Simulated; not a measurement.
# PH (singlet): inputs that go wrong at distance P1–H2 = 2.641 Å

3 inputs are run for PH (singlet) as typed; the log has to tell whether the result can be used and what must change.

The runs use an electronic-structure code, Gaussian basis; the settings change from run to run.

24 further runs of the same task are left out: 4 for a known fault of the program, 17 that didn't finish, 3 set aside as unsound or not needed. Runs told in other sessions of the task aren't counted.

## (1) The geometry

The geometry derives from a PBE0/def2-TZVP stationary point (not a proven minimum). One bond is set to the value named and the two fragments are kept rigid.

2 atoms, charge 0, spin multiplicity 1.

Atoms are counted from 1 here; the program's logs count them from 0.

No contacts short enough for the rule that draws bonds.

## (2) Attempt 1

The input, in.yaml:

```yaml
crystal:
  periodic: [false, false, false]
  atoms:
    - {symbol: P, position_ang: [0.000000, 0.000000, 0.000000]}
    - {symbol: H, position_ang: [0.000000, 0.000000, 2.641000]}
basis:
  gaussian: {orbitals: STO-3G}
magnetization: {spin_polarized: true, initial_magnetization: 0}
correlation: {method: ccsd, electrons: outside_noble_gas}
```

Launch:

```
> dft run in.yaml --threads 1 --pin off --events-out ev --progress --plain --max-ram 2393MiB
```

The log of the run:

```text
Functional definition: HF
  name "HF"
  cite "Fock, Z. Phys. 61, 126 (1930) doi:10.1007/BF01340294"
  parent pbe
  exchange = exact_x
  correlation = 0
101 factors; integrals over basis functions are off by at most 2.2e-5 eV
mean field evaluation 1: about -9171.3731 eV, gradient 8.1e0 eV
mean field evaluation 2: about -9171.3764 eV, gradient 8.1e0 eV
mean field evaluation 4: about -9173.1668 eV, gradient 4.3e-1 eV
mean field evaluation 8: about -9173.1677 eV, gradient 1.4e-6 eV
mean field evaluation 16: about -9176.0697 eV, gradient 2.7e0 eV
mean field evaluation 32: about -9177.8888 eV, gradient 2.8e-1 eV
mean field evaluation 64: about -9173.1677 eV, gradient 9.4e-6 eV
mean field evaluation 96: about -9176.0955 eV, gradient 1.8e-6 eV
mean field evaluation 128: about -9177.8739 eV, gradient 1.1e0 eV
mean field evaluation 160: about -9177.8739 eV, gradient 1.1e0 eV
mean field evaluation 192: about -9176.0804 eV, gradient 1.3e-2 eV
mean field evaluation 224: about -9176.0992 eV, gradient 3.8e-3 eV
mean field evaluation 256: about -9177.8933 eV, gradient 1.4e-2 eV
mean field evaluation 288: about -9177.5230 eV, gradient 2.0e-1 eV
mean field evaluation 320: about -9175.9507 eV, gradient 2.9e0 eV
mean field evaluation 352: about -9176.2622 eV, gradient 3.3e-2 eV
mean field evaluation 384: about -9176.1035 eV, gradient 1.4e-3 eV
mean field evaluation 416: about -9176.0955 eV, gradient 3.7e-3 eV
mean field evaluation 448: about -9176.0804 eV, gradient 2.0e-2 eV
mean field evaluation 480: about -9176.0992 eV, gradient 2.7e-2 eV
mean field evaluation 512: about -9174.8015 eV, gradient 6.4e-2 eV
mean field evaluation 544: about -9168.1843 eV, gradient 2.9e-2 eV
mean field evaluation 576: about -9177.8796 eV, gradient 2.3e-2 eV
mean field evaluation 608: about -9176.0955 eV, gradient 2.7e-3 eV
mean field evaluation 640: about -9176.0804 eV, gradient 5.2e-4 eV
mean field evaluation 672: about -9176.0892 eV, gradient 2.4e-1 eV
mean field evaluation 704: about -9177.7295 eV, gradient 2.3e0 eV
mean field evaluation 736: about -9176.0973 eV, gradient 9.7e-3 eV
mean field evaluation 768: about -9176.2485 eV, gradient 6.9e-5 eV
mean field evaluation 800: about -9177.5227 eV, gradient 2.2e-2 eV
mean field evaluation 832: about -9176.2421 eV, gradient 6.0e-1 eV
mean field evaluation 864: about -9168.1747 eV, gradient 5.1e-4 eV
mean field evaluation 896: about -9176.0793 eV, gradient 8.3e-2 eV
mean field evaluation 928: about -9177.6991 eV, gradient 3.6e0 eV
mean field evaluation 960: about -9176.0949 eV, gradient 2.4e-1 eV
mean field evaluation 992: about -9176.2485 eV, gradient 9.1e-5 eV
mean field evaluation 1024: about -9176.2622 eV, gradient 4.0e-2 eV
mean field evaluation 1056: about -9176.0955 eV, gradient 1.8e-6 eV
mean field -9177.87963701 eV, -337.2808556699 hartree, gradient 1.5e-6 eV, S^2 1.934284; 22 other end points of the search recorded, 0 dependent functions left out
determinant -9177.87963701 eV, -337.2808556699 hartree, with singles and doubles -9177.81541551 eV, -337.2784955732 hartree
determinant -9177.52270502 eV, -337.2677386614 hartree, with singles and doubles -9177.43481055 eV, -337.2645085990 hartree
determinant -9176.24849204 eV, -337.2209121980 hartree, with singles and doubles -9176.90502988 eV, -337.2450395184 hartree
determinant -9176.09548497 eV, -337.2152892916 hartree, with singles and doubles -9176.69809115 eV, -337.2374346605 hartree
determinant -9176.08036579 eV, -337.2147336722 hartree, with singles and doubles -9176.75761777 eV, -337.2396222234 hartree
determinant -9173.16773663 eV, -337.1076965248 hartree, with singles and doubles -9177.04579514 eV, -337.2502125463 hartree
determinant -9177.87963701 eV, -337.2808556699 hartree, with no singles and doubles
determinant -9177.52270502 eV, -337.2677386614 hartree, with no singles and doubles
determinant -9174.79977503 eV, -337.1676728296 hartree, with singles and doubles -9177.99020533 eV, -337.2849189808 hartree
5 core orbitals not correlated: weight in the atoms' cores, before any rotation towards them, 1.000 or more for the frozen orbitals, at most 0.000 for the correlated occupied ones
reference -9177.87963701 eV, -337.2808556699 hartree; 3, 3 occupied and 2, 2 virtual orbitals, 101 factors
second order -0.05834211 eV of doubles, -0.00000000 eV of singles
cycle   1  -0.11368945 eV  change   -5.5e-2 eV  update   4.5e-2
cycle   2  0.07491529 eV  change    1.9e-1 eV  update   4.6e-2
cycle   3  1.31531909 eV  change     1.2e0 eV  update   4.3e-2
cycle   4  0.31038381 eV  change    -1.0e0 eV  update   3.7e-2
cycle   5  0.06422150 eV  change   -2.5e-1 eV  update   3.5e-2
cycle   6  0.09990428 eV  change    3.6e-2 eV  update   4.3e-2
cycle   7  0.00346428 eV  change   -9.6e-2 eV  update   4.2e-2
cycle   8  -0.38183366 eV  change   -3.9e-1 eV  update   4.4e-2
cycle   9  2.78721692 eV  change     3.2e0 eV  update   4.8e-2
cycle  10  5.57031953 eV  change     2.8e0 eV  update   2.6e-1
cycle  11  4.86076825 eV  change   -7.1e-1 eV  update    1.0e0
cycle  12  5.03214100 eV  change    1.7e-1 eV  update   7.9e-1
cycle  13  0.92327002 eV  change    -4.1e0 eV  update   8.4e-1
cycle  14  0.01886385 eV  change   -9.0e-1 eV  update   9.6e-3
cycle  15  0.59542619 eV  change    5.8e-1 eV  update   4.7e-2
cycle  16  0.93259365 eV  change    3.4e-1 eV  update   2.7e-2
cycle  17  0.80444799 eV  change   -1.3e-1 eV  update   8.5e-3
cycle  18  2.52426097 eV  change     1.7e0 eV  update   1.6e-2
cycle  19  1.57024119 eV  change   -9.5e-1 eV  update   2.0e-1
cycle  20  1.36877971 eV  change   -2.0e-1 eV  update   5.7e-2
cycle  21  2.03247906 eV  change    6.6e-1 eV  update   3.5e-2
cycle  22  2.11772253 eV  change    8.5e-2 eV  update   1.2e-1
cycle  23  2.03996637 eV  change   -7.8e-2 eV  update   1.3e-1
cycle  24  2.14858165 eV  change    1.1e-1 eV  update   1.2e-1
cycle  25  2.19214575 eV  change    4.4e-2 eV  update   1.3e-1
cycle  26  1.64814317 eV  change   -5.4e-1 eV  update   1.4e-1
cycle  27  1.39352317 eV  change   -2.5e-1 eV  update   6.5e-2
cycle  28  1.10732527 eV  change   -2.9e-1 eV  update   3.6e-2
cycle   1  1.28595045 eV  update   2.4e-2
cycle   2  1.03050185 eV  change   -2.6e-1 eV  update   2.6e-2
cycle   3  1.04696185 eV  change    1.6e-2 eV  update   7.9e-3
cycle   4  1.06121425 eV  change    1.4e-2 eV  update   8.3e-3
cycle   5  1.12180123 eV  change    6.1e-2 eV  update   8.9e-3
cycle   6  1.23333858 eV  change    1.1e-1 eV  update   1.2e-2
cycle   7  1.39560669 eV  change    1.6e-1 eV  update   2.1e-2
cycle   8  1.36781895 eV  change   -2.8e-2 eV  update   3.5e-2
cycle   9  1.12662558 eV  change   -2.4e-1 eV  update   3.2e-2
cycle  10  0.82814285 eV  change   -3.0e-1 eV  update   1.3e-2
cycle  11  0.75117828 eV  change   -7.7e-2 eV  update   1.4e-2
cycle  12  0.70959518 eV  change   -4.2e-2 eV  update   1.8e-2
cycle  13  0.77783168 eV  change    6.8e-2 eV  update   2.1e-2
cycle  14  0.78146755 eV  change    3.6e-3 eV  update   1.6e-2
cycle  15  0.78182453 eV  change    3.6e-4 eV  update   1.6e-2
cycle  16  0.78806128 eV  change    6.2e-3 eV  update   1.6e-2
cycle  17  0.84576583 eV  change    5.8e-2 eV  update   1.6e-2
cycle  18  0.90029299 eV  change    5.5e-2 eV  update   1.1e-2
cycle  19  1.04278452 eV  change    1.4e-1 eV  update   5.5e-3
cycle  20  1.01386557 eV  change   -2.9e-2 eV  update   7.1e-3
cycle  21  0.91549430 eV  change   -9.8e-2 eV  update   6.5e-3
cycle  22  0.89917388 eV  change   -1.6e-2 eV  update   7.1e-3
cycle  23  0.89319657 eV  change   -6.0e-3 eV  update   8.2e-3
cycle  24  0.88495775 eV  change   -8.2e-3 eV  update   8.7e-3
cycle  25  1.08319447 eV  change    2.0e-1 eV  update   9.2e-3
cycle  26  0.58656547 eV  change   -5.0e-1 eV  update   1.0e-2
cycle  27  0.68959223 eV  change    1.0e-1 eV  update   6.3e-2
cycle  28  0.69118707 eV  change    1.6e-3 eV  update   3.9e-2
cycle  29  0.66707937 eV  change   -2.4e-2 eV  update   4.8e-2
cycle  30  0.59917557 eV  change   -6.8e-2 eV  update   4.6e-2
cycle  31  0.62472585 eV  change    2.6e-2 eV  update   7.4e-2
cycle  32  0.64359716 eV  change    1.9e-2 eV  update   4.2e-2
cycle  33  0.62903096 eV  change   -1.5e-2 eV  update   1.9e-2
cycle  34  0.59430716 eV  change   -3.5e-2 eV  update   2.4e-2
cycle  35  0.61263002 eV  change    1.8e-2 eV  update   1.8e-2
cycle  36  0.65019328 eV  change    3.8e-2 eV  update   5.1e-3
cycle  37  0.63465373 eV  change   -1.6e-2 eV  update   5.8e-3
cycle  38  0.65198523 eV  change    1.7e-2 eV  update   5.2e-3
cycle  39  0.55763265 eV  change   -9.4e-2 eV  update   6.2e-3
cycle  40  0.55058403 eV  change   -7.0e-3 eV  update   1.4e-3
cycle  41  0.50234671 eV  change   -4.8e-2 eV  update   2.4e-3
cycle  42  0.51548958 eV  change    1.3e-2 eV  update   6.4e-3
cycle  43  0.49901196 eV  change   -1.6e-2 eV  update   2.8e-3
cycle  44  0.50255376 eV  change    3.5e-3 eV  update   3.1e-3
cycle  45  0.49861235 eV  change   -3.9e-3 eV  update   3.3e-3
cycle  46  0.50221308 eV  change    3.6e-3 eV  update   2.3e-3
cycle  47  0.50258428 eV  change    3.7e-4 eV  update   3.7e-3
cycle  48  0.48481011 eV  change   -1.8e-2 eV  update   2.5e-3
cycle  49  0.51930906 eV  change    3.4e-2 eV  update   3.9e-4
cycle  50  0.50422520 eV  change   -1.5e-2 eV  update   6.1e-4
cycle  51  0.50476795 eV  change    5.4e-4 eV  update   6.5e-5
cycle  52  0.50416562 eV  change   -6.0e-4 eV  update   2.0e-5
cycle  53  0.50381300 eV  change   -3.5e-4 eV  update   6.5e-6
cycle  54  0.50386413 eV  change    5.1e-5 eV  update   1.8e-6
cycle  55  0.50382487 eV  change   -3.9e-5 eV  update   9.3e-7
cycle  56  0.50384820 eV  change    2.3e-5 eV  update   5.7e-7
cycle  57  0.50386776 eV  change    2.0e-5 eV  update   3.9e-7
Error: the amplitudes are those of an excited state: their correlation energy is +0.5039 eV
```

It took 0.69 s on 1 thread of Intel Xeon at 2.60GHz, shared host.

Diagnosis: The run stopped with an error. It says: «the amplitudes are those of an excited state: their correlation energy is +0.5039 eV». 

## (3) Attempt 2

The input, in.yaml:

```yaml
crystal:
  periodic: [false, false, false]
  atoms:
    - {symbol: P, position_ang: [0.000000, 0.000000, 0.000000]}
    - {symbol: H, position_ang: [0.000000, 0.000000, 2.641000]}
basis:
  gaussian: {orbitals: def2-TZVP}
correlation: {active_space: {ras: {orbitals: [3, 0, 35], electrons: 7, max_holes: 2, max_particles: 2}, fixed_orbitals: true}}
output: {forces: true}
```

Launched as before.

The log of the run:

```text
Functional definition: HF
  name "HF"
  cite "Fock, Z. Phys. 61, 126 (1930) doi:10.1007/BF01340294"
  parent pbe
  exchange = exact_x
  correlation = 0
258 factors; integrals over basis functions are off by at most 9.4e-4 eV
mean field evaluation 1: about -9280.6310 eV, gradient 8.0e0 eV
mean field evaluation 2: about -9280.6319 eV, gradient 8.0e0 eV
mean field evaluation 4: about -9280.9453 eV, gradient 1.1e0 eV
mean field evaluation 8: about -9280.9477 eV, gradient 4.4e-3 eV
mean field evaluation 16: about -9280.9649 eV, gradient 5.9e-1 eV
mean field -9280.94766994 eV, -341.0685360179 hartree, gradient 2.5e-6 eV, S^2 0.000000; 2 other end points of the search recorded, 0 dependent functions left out
reference -9280.94766994 eV, -341.0685360179 hartree; 8, 8 occupied and 35, 35 virtual orbitals, 258 factors
Error: 7 electrons in 38 orbitals form no window around the highest filled level of the reference
```

Wall time 0.18 s (1 thread of Intel Xeon at 2.60GHz, shared host).

**Diagnosis.** The run stopped with an error. The electron count of the restricted space is wrong. To mend it, count the correlated electrons again.

## (4) Attempt 3

The input, in.yaml:

```yaml
crystal:
  periodic: [false, false, false]
  atoms:
    - {symbol: P, position_ang: [0.000000, 0.000000, 0.000000]}
    - {symbol: H, position_ang: [0.000000, 0.000000, 2.641000]}
basis:
  gaussian: {orbitals: cc-pVDZ}
correlation: {method: fic_mrcisd_q, electrons: valence, active_space: {window: {electrons: 2, orbitals: 2}, states: [{multiplicity: 1, weights: [1, 1, 1, 1, 1, 1, 1, 1, 1, 1, 1, 1, 1, 1, 1, 1, 1, 1, 1, 1, 1, 1, 1, 1, 1, 1, 1, 1, 1, 1]}]}}
scf: {lower_state_search: full}
```

Launched as before.

The log of the run:

```text
Functional definition: HF
  name "HF"
  cite "Fock, Z. Phys. 61, 126 (1930) doi:10.1007/BF01340294"
  parent pbe
  exchange = exact_x
  correlation = 0
387 factors; integrals over basis functions are off by at most 8.8e-8 eV
mean field evaluation 1: about -9280.5418 eV, gradient 7.0e0 eV
mean field evaluation 2: about -9280.5421 eV, gradient 6.9e0 eV
mean field evaluation 4: about -9280.8043 eV, gradient 7.5e-1 eV
mean field evaluation 8: about -9280.8077 eV, gradient 2.0e-6 eV
mean field evaluation 16: about -9280.8077 eV, gradient 3.1e-4 eV
mean field -9280.80772918 eV, -341.0633932901 hartree, gradient 1.6e-6 eV, S^2 0.000000; 2 other end points of the search recorded, 0 dependent functions left out; unrestricted orbitals would lower it
reference -9280.80772918 eV, -341.0633932901 hartree; 8, 8 occupied and 15, 15 virtual orbitals, 387 factors
Error: 30 states are sought, and the space of determinants holds 3 states of this symmetry and spin
```

Run time: 0.18 s. Hardware: 1 thread of Intel Xeon at 2.60GHz, shared host.

What is wrong: The run stopped with an error. The list of states asked for (weights, spin or count) can't be met. Fix: mend what the message names.

## (5) Summary

```tsv
attempt	level	ended	cause	time
1	CCSD on UHF/STO-3G	stopped by an error	the amplitudes are those of an excited state: their correlation energy is +0.5039 eV	0.69 s
2	CISD/def2-TZVP	stopped by an error	the electron count of the restricted space is wrong	0.18 s
3	MRCISD+Q(2,2)/cc-pVDZ	stopped by an error	the list of states asked for (weights, spin or count) can't be met	0.18 s
```

3 stopped by an error.
